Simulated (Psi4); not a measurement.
# C2H3F (SMILES C=CF) at M06-2X/def2-TZVP

Aim: the vertical ionisation energy of C2H3F at M06-2X/def2-TZVP, from 2 runs. 

The results are computed with Psi4 1.11.

**The experiment to reproduce.**

NIST CCCBDB quotes, for the gas: dipole moment 1.43 D.

The results are compared with them further down.

**1. The structure to begin with**

The species is C2H3F (6 atoms), meant as a singlet with charge 0. SMILES: `C=CF`. The coordinates come from a PBE0-D4/def2-TZVP relaxation.

Bond lengths: C1–C2 1.316 Å, C2–F3 1.336 Å, C1–H4 1.082 Å, C1–H5 1.081 Å, C2–H6 1.084 Å. Angles: C1–C2–F3 122.3°, C1–C2–H6 125.7°, F3–C2–H6 112.0°, C2–C1–H4 121.6°, C2–C1–H5 119.2°, H4–C1–H5 119.2°.

**2. A single-point energy at M06-2X/def2-TZVP**

Contents of input.inp:

```
memory 1.6 GB

molecule geom {
  C     -0.536200     0.076400    -0.442800
  C      0.490000    -0.016300     0.376600
  F      0.966200    -1.192400     0.795500
  H     -1.043900    -0.803300    -0.816600
  H     -0.880200     1.054100    -0.749700
  H      1.046100     0.817400     0.790700
  symmetry c1
}

set {
  basis                def2-TZVP
  reference            rks
  puream               true
  e_convergence        1e-09
  d_convergence        1e-08
  scf_type             pk
  dft_radial_points    99
  dft_spherical_points 590
}

result, w = energy('m06-2x', return_wfn=True)
oeprop(w, 'LOWDIN_CHARGES', 'MULLIKEN_CHARGES', 'QUADRUPOLE')
```

Run with:

```console
$ psi4 input.inp input.out -n 1
```

input.out:

```text
[...]
  Running in c1 symmetry.
[...]
  Nuclear repulsion =   67.793297819280994
[...]
  Multiplicity = 1
[...]
  Nalpha       = 12
  Nbeta        = 12
[...]
    Number of basis functions: 111
[...]
   @RKS iter   1:  -177.67687470555379   -4.08587e-01   5.08938e-03 ADIIS/DIIS
[...]
   @RKS iter  11:  -177.82595114996951   -3.89377e-12   2.06737e-09 DIIS
[...]
    Orbital Energies [Eh]
    ---------------------
    Doubly Occupied:
       1A    -25.256661     2A    -10.626090     3A    -10.539858
       4A     -1.374179     5A     -0.875809     6A     -0.703498
       7A     -0.620453     8A     -0.568208     9A     -0.566023
      10A     -0.484059    11A     -0.454559    12A     -0.332969
[...]
  @RKS Final Energy:  -177.82595114996951
   => Energetics <=
    Nuclear Repulsion Energy =             67.7932978192809941
    One-Electron Energy =                -377.5729795045097603
    Two-Electron Energy =                 142.7024773977532561
    DFT Exchange-Correlation Energy =     -10.7487468624940217
    Empirical Dispersion Energy =           0.0000000000000000
    VV10 Nonlocal Energy =                  0.0000000000000000
    Total Energy =                       -177.8259511499695122
[...]
 Multipole Moments:
 ------------------------------------------------------------------------------------
     Multipole            Electronic (a.u.)      Nuclear  (a.u.)        Total (a.u.)
 ------------------------------------------------------------------------------------
 L = 1.  Multiply by 2.5417464519 to convert [e a0] to [Debye]
 Dipole X            :          2.2509948           -2.4216048           -0.1706099
 Dipole Y            :         -2.4637489            2.9732680            0.5095191
 Dipole Z            :          1.8743245           -2.0273148           -0.1529904
 Magnitude           :                                                    0.5586802
 L = 2.  Multiply by 1.3450342976 to convert [e a0^2] to [Debye ang]
 Quadrupole XX       :        -56.5574015           43.6583304          -12.8990711
 Quadrupole XY       :         25.9143210          -25.2042437            0.7100773
[...]
  Mulliken Charges: (a.u.)
   Center  Symbol    Alpha    Beta     Spin     Total
       1     C     3.16825  3.16825  0.00000 -0.33649
       2     C     2.93827  2.93827  0.00000  0.12346
       3     F     4.59979  4.59979  0.00000 -0.19959
       4     H     0.42521  0.42521  0.00000  0.14959
       5     H     0.43014  0.43014  0.00000  0.13973
       6     H     0.43834  0.43834  0.00000  0.12331
   Total alpha = 12.00000, Total beta = 12.00000, Total charge = -0.00000
  Lowdin Charges: (a.u.)
   Center  Symbol    Alpha    Beta     Spin     Total
[...]
```

It took 30 s on 1 thread of Intel Xeon 6975P-C (Granite Rapids), shared host; peak memory 0.63 GiB.

**3. The doublet cation: energy and forces at UM06-2X/def2-TZVP**

Contents of job.in:

```
memory 1600 MB

molecule {
  1 2
  C     -0.536200     0.076400    -0.442800
  C      0.490000    -0.016300     0.376600
  F      0.966200    -1.192400     0.795500
  H     -1.043900    -0.803300    -0.816600
  H     -0.880200     1.054100    -0.749700
  H      1.046100     0.817400     0.790700
  symmetry c1
  no_reorient
  no_com
}

set globals {
  basis                def2-TZVP
  reference            uks
  puream               true
  e_convergence        1e-09
  d_convergence        1e-08
  scf_type             pk
  dft_radial_points    99
  dft_spherical_points 590
  maxiter              100
}

gradient("m06-2x")
```

Run with:

```console
$ psi4 job.in job.out -n 1
```

job.out:

```text
[...]
  Running in c1 symmetry.
[...]
  Nuclear repulsion =   67.793297819280994
[...]
  Multiplicity = 2
[...]
  Nalpha       = 12
  Nbeta        = 11
[...]
    Number of basis functions: 111
[...]
   @UKS iter   1:  -177.38589526354946   -1.17607e-01   2.99725e-03 DIIS/ADIIS
[...]
   @UKS iter  13:  -177.44006567584154   -3.12639e-12   3.56927e-09 DIIS
[...]
   @S^2 Observed:                7.535422376E-01
[...]
    Orbital Energies [Eh]
    ---------------------
    Alpha Occupied:
       1A    -25.566370     2A    -10.973098     3A    -10.891768
       4A     -1.673302     5A     -1.224007     6A     -1.004967
       7A     -0.922762     8A     -0.880023     9A     -0.870567
      10A     -0.788794    11A     -0.755202    12A     -0.678117
    Alpha Virtual:
      13A     -0.269756    14A     -0.135912    15A     -0.115102
      16A     -0.097068    17A     -0.059084    18A     -0.009588
      19A      0.006068    20A      0.013226    21A      0.078458
      22A      0.095405    23A      0.104533    24A      0.135836
      25A      0.203651    26A      0.224592    27A      0.244851
[...]
  @UKS Final Energy:  -177.44006567584154
   => Energetics <=
    Nuclear Repulsion Energy =             67.7932978192809941
    One-Electron Energy =                -370.1094731235448876
    Two-Electron Energy =                 135.4510492558910926
    DFT Exchange-Correlation Energy =     -10.5749396274687513
    Empirical Dispersion Energy =           0.0000000000000000
    VV10 Nonlocal Energy =                  0.0000000000000000
    Total Energy =                       -177.4400656758415380
[...]
 Multipole Moments:
 ------------------------------------------------------------------------------------
     Multipole            Electronic (a.u.)      Nuclear  (a.u.)        Total (a.u.)
 ------------------------------------------------------------------------------------
 L = 1.  Multiply by 2.5417464519 to convert [e a0] to [Debye]
 Dipole X            :        -14.4058479           14.2496688           -0.1561791
 Dipole Y            :         17.9752172          -17.5797442            0.3954730
 Dipole Z            :        -11.4767558           11.3132234           -0.1635324
 Magnitude           :                                                    0.4555586
[...]
  -Total Gradient:
     Atom            X                  Y                   Z
    ------   -----------------  -----------------  -----------------
       1        0.069293712898     0.002610868240     0.055028448388
       2       -0.098929557670     0.050364847088    -0.080427826877
       3        0.028571349804    -0.051409973364     0.024486540553
       4        0.001376662901     0.002573602587     0.001009464026
       5        0.000961323162    -0.002648352817     0.000857122445
       6       -0.001314160794    -0.001515045567    -0.000985356615
[...]
```

Wall time 57 s (1 thread of Intel Xeon 6975P-C (Granite Rapids), shared host); peak memory 0.63 GiB.

**4. What came out**

Level: M06-2X/def2-TZVP.

| quantity | value |
| --- | --- |
| singlet C2H3F: total energy | -177.82595 Eh |
| singlet C2H3F: dipole moment | 1.42 D |
| singlet C2H3F: HOMO energy | -9.06 eV |
| singlet C2H3F: LUMO energy | 1.22 eV |
| singlet C2H3F: HOMO–LUMO gap | 10.28 eV |
| doublet cation: total energy | -177.44007 Eh |
| doublet cation: HOMO energy (highest over α and β) | -18.45 eV |
| doublet cation: LUMO energy (lowest over α and β) | -11.80 eV |
| doublet cation: ⟨S²⟩ | 0.754 |
| doublet cation: largest force on an atom | 7.049 eV/Å |
| vertical ionisation energy (to the doublet cation) | 10.500 eV |

The vertical ionisation energy comes to 10.50 eV (242 kcal/mol). −ε(HOMO) before ionisation, 9.06 eV, is 1.44 eV below this ionisation energy. Mulliken charges (singlet C2H3F) run from -0.34 on C1 to +0.15 on H4. At M06-2X/def2-TZVP: The measured dipole moment is 1.43 D (NIST CCCBDB); the computed value is within 0.01 D.
